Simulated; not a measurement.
Property card for V

V:
```
V
1.0
   -1.49830     1.49830     1.49830
    1.49830    -1.49830     1.49830
    1.49830     1.49830    -1.49830
V
1
Direct
  0.00000   0.00000   0.00000
```

Space group Im-3m (No. 229), bcc (W type); conventional cell a = b = c = 2.997 Å, α = β = γ = 90.00°.

Method: PBE in a plane-wave PAW code. The cell and atoms are relaxed at this level. Other levels are named where they apply.

Cell and energy:

- Volume per atom = 13.45 Å³
- Density = 6.29 g/cm³

Electronic structure:

- Electronic character = metallic (no gap)
- Density of states at the Fermi level = 1.8 states/eV per atom (mean over ±0.08 eV)

Magnetism:

* **Magnetic order**: non-magnetic (starting moments vanished)

Mechanics:

- Bulk modulus (Birch–Murnaghan fit) = 182 GPa
- Pressure derivative B′ = 3.8

Measured values beside these (the calculation is for a static lattice, so differences also hold thermal and zero-point effects unless the basis says static lattice):

| quantity | measured | PBE | basis and source |
|---|---|---|---|
| a (Å) | 3.021 | 2.997 | static lattice; 0 K; static lattice: zero-point anharmonic expansion removed; as given in Daniel Mejia-Rodriguez, S. B. Trickey, Physical review. B. (2018), arXiv:1807.09216 |
| B₀ (GPa) | 161 | 182 | static lattice; 0 K; corrected for temperature and zero-point phonon effects; as given in H. Levämäki, M. P. J. Punkkinen, K. Kokko et al., Physical Review B (2014), arXiv:1402.3671 |

The PBE relaxation kept the symmetry of its start. The workflow began spin-polarised and lost its moments. The volume moved by 27 % from the start of the relaxation.

Potentials: the earlier of the program's two PAW sets.
